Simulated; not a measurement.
# HO (doublet): inputs that go wrong at distance O1–H2 = 0.884 Å

4 inputs are run for HO (doublet) as typed; the log has to tell whether the result can be used and what must change.

Computed with an electronic-structure code, Gaussian basis. Level: the settings change from run to run.

18 further runs of the same task are left out: 14 that didn't finish, 4 set aside as unsound or not needed.

## 1. The geometry

The geometry derives from a PBE0/def2-TZVP stationary point (not a proven minimum). One bond is set to the value named and the two fragments are kept rigid.

2 atoms, charge 0, spin multiplicity 2.

Atoms are counted from 1 here; the program's logs count them from 0.

Bond lengths: O1–H2 0.884 Å.

## 2. Input 1

The input, in.yaml:

```yaml
crystal:
  periodic: [false, false, false]
  atoms:
    - {symbol: O, position_ang: [0.000000, 0.000000, 0.000000]}
    - {symbol: H, position_ang: [0.000000, 0.000000, 0.884000]}
basis:
  gaussian: {orbitals: 6-31G}
magnetization: {spin_polarized: false, initial_magnetization: 1}
correlation: {active_space: {window: {electrons: 5, orbitals: 3}, fixed_orbitals: true, states: [{multiplicity: 2, weights: [1, 1, 0.5, 1]}], root: 1}}
accuracy: high
output: {forces: true}
```

Started as:

```sh
$ dft run in.yaml --threads 1 --pin off --events-out ev --progress --plain --max-ram 2393MiB
```

The program printed:

```text
Functional definition: HF
  name "HF"
  cite "Fock, Z. Phys. 61, 126 (1930) doi:10.1007/BF01340294"
  parent pbe
  exchange = exact_x
  correlation = 0
171 factors; integrals over basis functions are off by at most 3.4e-9 eV
mean field evaluation 1: about -2050.1108 eV, gradient 1.3e1 eV
mean field evaluation 2: about -2050.1110 eV, gradient 1.3e1 eV
mean field evaluation 4: about -2050.4857 eV, gradient 1.2e0 eV
mean field evaluation 8: about -2050.4878 eV, gradient 1.2e-3 eV
mean field evaluation 16: about -2050.4883 eV, gradient 4.4e-2 eV
mean field -2050.48775202 eV, -75.3540350161 hartree, gradient 1.2e-8 eV, S^2 0.750000; 2 other end points of the search recorded, 0 dependent functions left out
reference -2050.48775202 eV, -75.3540350161 hartree; 5, 4 occupied and 6, 7 virtual orbitals, 171 factors
Error: 4 states are sought, and the space of determinants holds 3 states of this symmetry and spin
```

Run time: 0.06 s. Hardware: 1 thread of Arm Neoverse V1, shared host.

Diagnosis: The run stopped with an error. It says: «4 states are sought, and the space of determinants holds 3 states of this symmetry and spin». Cure: ask for fewer states or enlarge the space.

## 3. Input 2

The input, in.yaml:

```yaml
crystal:
  periodic: [false, false, false]
  atoms:
    - {symbol: O, position_ang: [0.050000, 0.000000, 0.934000]}
    - {symbol: H, position_ang: [0.000000, 0.000000, 0.884000]}
basis:
  gaussian: {orbitals: cc-pVDZ}
magnetization: {spin_polarized: false, initial_magnetization: 1}
hamiltonian: {xc: hf}
accuracy: high
scf: {lower_state_search: off}
output: {orbitals: {seedname: orbitals}}
```

Same command.

The program printed:

```text
Functional definition: HF
  name "HF"
  cite "Fock, Z. Phys. 61, 126 (1930) doi:10.1007/BF01340294"
  parent pbe
  exchange = exact_x
  correlation = 0
these checks for a lower state are left out or cut short: stability, starts, cluster_reference, orbital_swaps, neighbouring_geometries, increment
263 factors; integrals over basis functions are off by at most 2.4e-9 eV
mean field evaluation 1: about -925.3025 eV, gradient 4.6e1 eV
mean field evaluation 2: about -925.2812 eV, gradient 4.6e1 eV
mean field evaluation 4: about -927.9347 eV, gradient 1.2e0 eV
mean field evaluation 8: about -927.9366 eV, gradient 5.0e-4 eV
mean field -927.93657785 eV, -34.1010402580 hartree, gradient 5.0e-9 eV, S^2 0.750000; 0 other end points of the search recorded, 0 dependent functions left out
reference -927.93657785 eV, -34.1010402580 hartree; 5, 4 occupied and 14, 15 virtual orbitals, 263 factors
Total energy: -927.93657785 eV, -34.1010402580 hartree
Checks for a lower state left out: stability, starts, cluster_reference, orbital_swaps, neighbouring_geometries, increment
```

It took 0.09 s on 1 thread of Arm Neoverse V1, shared host.

Diagnosis: The run converged, which proves nothing about the input. One atom lies on top of another. The shortest distance is 0.07 Å, against 0.88 Å in the geometry of step 1. Its energy belongs to another geometry. Fix: restore its position.

## 4. Input 3

The input, in.yaml:

```yaml
crystal:
  periodic: [false, false, false]
  atoms:
    - {symbol: O, position_ang: [0.000000, 0.000000, 0.000000]}
    - {symbol: H, position_ang: [0.000000, 0.000000, 0.884000]}
basis:
  gaussian: {orbitals: cc-pVDZ}
magnetization: {spin_polarized: false, initial_magnetization: 1}
correlation: {method: fic_mrcisd_q, electrons: all, diis_vectors: 2}
accuracy: high
output: {forces: true}
```

Same command.

The program printed:

```text
Error: "diis_vectors" apply only to coupled cluster; leave them out
```

Wall time 0.03 s (1 thread of Arm Neoverse V1, shared host).

**Diagnosis.** The run was refused. It says: «"diis_vectors" apply only to coupled cluster».

## 5. Input 4

The input, in.yaml:

```yaml
crystal:
  periodic: [false, false, false]
  atoms:
    - {symbol: O, position_ang: [0.000000, 0.000000, 0.000000]}
    - {symbol: H, position_ang: [0.000000, 0.000000, 0.884000]}
basis:
  gaussian: {orbitals: def2-SVPD}
magnetization: {spin_polarized: false, initial_magnetization: 1}
correlation: {method: ccsd_t, frozen_orbitals: {O: 20}}
```

Launched as before.

The program printed:

```text
Functional definition: HF
  name "HF"
  cite "Fock, Z. Phys. 61, 126 (1930) doi:10.1007/BF01340294"
  parent pbe
  exchange = exact_x
  correlation = 0
Error: "frozen_orbitals" has no count for H
```

Wall time 0.03 s (1 thread of Arm Neoverse V1, shared host).

What is wrong: The run was refused. The frozen-orbital counts are incomplete or too large. Cure: leave frozen_orbitals out, or give each element a count that its core has.

## 6. Summary

```csv
input,level,ended,cause,time
1,"CASCI(5,3)/6-31G",stopped by an error,"4 states are sought, and the space of determinants holds 3 states of this symmetry and spin",0.06 s
2,HF/cc-pVDZ,converged,one atom lies on top of another,0.09 s
3,'fic_mrcisd_q'/cc-pVDZ,refused,"diis_vectors" apply only to coupled cluster,0.03 s
4,CCSD(T) on ROHF/def2-SVPD,refused,the frozen-orbital counts are incomplete or too large,0.03 s
```

1 stopped by an error, 1 converged, 2 refused. The input that converges on a wrong geometry or spin is the dangerous one: no error points at it, so geometry and ⟨S²⟩ have to be checked.
